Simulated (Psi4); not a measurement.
# wB97X-V/def2-TZVPP run of SO2 (sulfur dioxide)

What is the vertical ionisation energy of SO2 (sulfur dioxide) at wB97X-V/def2-TZVPP? 

The calculation is run with Psi4 1.11.

9 further runs of the same task are left out: 8 that didn't finish, 1 set aside as unsound or not needed.

**Experimental background.**

From NIST CCCBDB, for the gas: vertical ionisation energy 12.5 eV; dipole moment 1.63 D.

The results are compared with them further down.

## 1. The system as given

The species is SO2 (3 atoms), meant as a singlet with charge 0. As SMILES, `O=S=O`. The shape is that of a PBE0-D4/def2-TZVP optimisation.

Bond lengths: O1–S2 1.431 Å, S2–O3 1.431 Å. Angles: O1–S2–O3 118.9°.

## 2. The energy at wB97X-V/def2-TZVPP

File input.inp:

```
memory 2200 mb

molecule molecule1 {
  O     -0.974420     0.645900    -0.459510
  S      0.269520     0.357380     0.186790
  O      0.704900    -1.003280     0.272720
  symmetry c1
  no_reorient
  no_com
}

set {
  basis                def2-TZVPP
  puream               true
  e_convergence        1e-09
  d_convergence        1e-08
  scf_type             pk
  dft_radial_points    99
  dft_spherical_points 590
}

energy("wb97x-v")
```

Run with:

```bash
$ psi4 -i input.inp -o input.out -n 1
```

input.out:

```text
[...]
  Running in c1 symmetry.
[...]
  Nuclear repulsion =  108.393821834018638
[...]
  Multiplicity = 1
[...]
  Nalpha       = 16
  Nbeta        = 16
[...]
    Number of basis functions: 104
[...]
   @RKS iter   1:  -548.40609305125747   -9.42660e-03   7.00593e-03 DIIS/ADIIS
[...]
   @RKS iter  12:  -548.59117345799109   -6.82121e-13   2.31322e-09 DIIS
[...]
    Orbital Energies [Eh]
    ---------------------
    Doubly Occupied:
       1A    -89.040984     2A    -19.269746     3A    -19.269714
       4A     -8.200094     5A     -6.156808     6A     -6.153772
       7A     -6.149591     8A     -1.282395     9A     -1.185526
      10A     -0.756551    11A     -0.613363    12A     -0.612946
      13A     -0.607536    14A     -0.482524    15A     -0.471499
      16A     -0.440639
[...]
  @RKS Final Energy:  -548.59117345799109
   => Energetics <=
    Nuclear Repulsion Energy =            108.3938218340186381
    One-Electron Energy =                -971.0663865938369099
    Two-Electron Energy =                 345.6646567556823015
    DFT Exchange-Correlation Energy =     -31.7158836410555516
    Empirical Dispersion Energy =           0.0000000000000000
    VV10 Nonlocal Energy =                  0.1326181872003604
    Total Energy =                       -548.5911734579912036
[...]
 Multipole Moments:
 ------------------------------------------------------------------------------------
     Multipole            Electronic (a.u.)      Nuclear  (a.u.)        Total (a.u.)
 ------------------------------------------------------------------------------------
 L = 1.  Multiply by 2.5417464519 to convert [e a0] to [Debye]
 Dipole X            :         -3.6900524            4.0745519            0.3844995
 Dipole Y            :         -4.8929604            5.4028026            0.5098422
 Dipole Z            :         -2.5573793            2.8238555            0.2664763
 Magnitude           :                                                    0.6919455
[...]
```

It took 55 s on 1 thread of Intel Xeon at 2.50GHz (Skylake/Cascade Lake), shared host; peak memory 0.96 GiB.

## 3. The doublet cation at the same level

File input.json:

```json
{
 "schema_name": "qcschema_input",
 "schema_version": 1,
 "molecule": {
  "schema_name": "qcschema_molecule",
  "schema_version": 2,
  "symbols": ["O", "S", "O"],
  "geometry": [-1.84138693, 1.2205741, -0.86834805, 0.50931899, 0.67535032, 0.35298194, 1.33206795, -1.89592443, 0.51536611],
  "molecular_charge": 1,
  "molecular_multiplicity": 2,
  "fix_symmetry": "c1",
  "fix_com": true,
  "fix_orientation": true
 },
 "driver": "energy",
 "model": {
  "method": "wb97x-v",
  "basis": "def2-TZVPP"
 },
 "keywords": {
  "reference": "uks",
  "puream": true,
  "e_convergence": 1e-09,
  "d_convergence": 1e-08,
  "scf_type": "pk",
  "dft_radial_points": 99,
  "dft_spherical_points": 590,
  "maxiter": 100
 }
}
```

Run with:

```bash
$ psi4 --qcschema input.json -n 1 --memory 2200MB
```

stdout:

```text
[...]
  Running in c1 symmetry.
[...]
  Nuclear repulsion =  108.393821819493866
[...]
  Multiplicity = 2
[...]
  Nalpha       = 16
  Nbeta        = 15
[...]
    Number of basis functions: 104
[...]
   @UKS iter   1:  -547.92461660992751    4.72051e-01   6.57730e-03 DIIS/ADIIS
[...]
   @UKS iter  15:  -548.13223359610777   -8.75389e-12   6.93991e-09 DIIS
[...]
   @S^2 Observed:                7.627426532E-01
[...]
    Orbital Energies [Eh]
    ---------------------
    Alpha Occupied:
       1A    -89.399012     2A    -19.636964     3A    -19.636929
       4A     -8.557731     5A     -6.513547     6A     -6.510626
       7A     -6.509751     8A     -1.629971     9A     -1.536466
      10A     -1.098628    11A     -0.951409    12A     -0.944949
      13A     -0.936770    14A     -0.811907    15A     -0.809277
      16A     -0.799673
    Alpha Virtual:
      17A     -0.357516    18A     -0.165092    19A     -0.146030
      20A      0.058011    21A      0.061618    22A      0.113411
      23A      0.123728    24A      0.144164    25A      0.150823
[...]
  @UKS Final Energy:  -548.13223359610777
   => Energetics <=
    Nuclear Repulsion Energy =            108.3938218194938656
    One-Electron Energy =                -960.1287697897637372
    Two-Electron Energy =                 334.9737335500682889
    DFT Exchange-Correlation Energy =     -31.5008210543566705
    Empirical Dispersion Energy =           0.0000000000000000
    VV10 Nonlocal Energy =                  0.1298018784505366
    Total Energy =                       -548.1322335961078807
[...]
 Multipole Moments:
 ------------------------------------------------------------------------------------
     Multipole            Electronic (a.u.)      Nuclear  (a.u.)        Total (a.u.)
 ------------------------------------------------------------------------------------
 L = 1.  Multiply by 2.5417464519 to convert [e a0] to [Debye]
 Dipole X            :         -3.5520433            4.0745520            0.5225087
 Dipole Y            :         -4.7099639            5.4028025            0.6928386
 Dipole Z            :         -2.4617326            2.8238555            0.3621229
 Magnitude           :                                                    0.9403051
[...]
```

The result, in JSON:

```text
{
 "driver": "energy",
 "model": {
  "method": "wb97x-v",
  "basis": "def2-TZVPP"
 },
 "success": true,
 "return_result": -548.1322335961078,
 "properties": {
  "calcinfo_nbasis": 104,
  "calcinfo_nmo": 104,
  "calcinfo_nalpha": 16,
  "calcinfo_nbeta": 15,
  "calcinfo_natom": 3,
  "nuclear_repulsion_energy": 108.39382181949387,
  "return_energy": -548.1322335961078,
  "scf_one_electron_energy": -960.1287697897637,
  "scf_two_electron_energy": 334.9737335500683,
  "scf_vv10_energy": 0.12980187845053662,
  "scf_xc_energy": -31.50082105435667,
  "scf_dipole_moment": [0.5225086935655119, 0.6928385903643832, 0.36212290008266157],
  "scf_total_energy": -548.1322335961078,
  "scf_iterations": 15
 }
}
```

It took 84 s on 1 thread of Intel Xeon at 2.50GHz (Skylake/Cascade Lake), shared host; peak memory 0.96 GiB.

## 4. Summary of results

At wB97X-V/def2-TZVPP:

| quantity | value |
| --- | --- |
| singlet SO2: total energy | -548.59117 Eh |
| singlet SO2: dipole moment | 1.76 D |
| singlet SO2: HOMO energy | -11.99 eV |
| singlet SO2: LUMO energy | -0.98 eV |
| singlet SO2: HOMO–LUMO gap | 11.01 eV |
| doublet cation: total energy | -548.13223 Eh |
| doublet cation: HOMO energy (highest over α and β) | -21.04 eV |
| doublet cation: LUMO energy (lowest over α and β) | -13.00 eV |
| doublet cation: ⟨S²⟩ | 0.763 |
| vertical ionisation energy (to the doublet cation) | 12.488 eV |

**Reading.** The vertical ionisation energy comes to 12.49 eV (288 kcal/mol). −ε(HOMO) before ionisation, 11.99 eV, is 0.50 eV below this ionisation energy. The measured vertical value is 12.50 eV (NIST CCCBDB): this level is 0.01 eV (0.1 %) too low. At wB97X-V/def2-TZVPP: The measured dipole moment is 1.63 D (NIST CCCBDB); the computed value is 0.13 D (8 %) too high.
